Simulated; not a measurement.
System: 1T (CdI2-type) SnS₂. Method: r²SCAN (PAW).

Settings: plane-wave cutoff 500 eV, 12×12×6 k mesh (along the axes of the cell as run), gaussian smearing 0.02 eV, scalar-relativistic PAW data made under PBE.

Computed at the level's own relaxed cell.

**Question.** Predict the equilibrium volume per atom, lattice constant a and lattice parameter c.

**Answer.** 
- equilibrium volume per atom = 24.44 Å³/atom
- lattice constant a = 3.673 Å
- lattice parameter c = 6.275 Å

Measured, for comparison: lattice constant a 3.646 Å (room temperature, no zero-point or thermal correction, our sources range from 3.640 to 3.650; as tabulated in Lima et al. (2018), arXiv:1803.05430); lattice parameter c 5.893 Å (room temperature, no zero-point or thermal correction; as tabulated in Lima et al. (2018), arXiv:1803.05430). Computed (rounded) less measured: lattice constant a +0.7 % (+0.6 % to +0.9 % over the range), lattice parameter c +6.5 %.

Note: the cell comes from a level without a dispersion term, which matters for the spacing of layers, chains or molecules; the cell has widely spaced layers and the level no dispersion term, so their spacing and the moduli can rest on weak binding.

Spin–orbit coupling is not included.

The computed numbers hold no vibrational or temperature effects.

The program is a first-principles code.
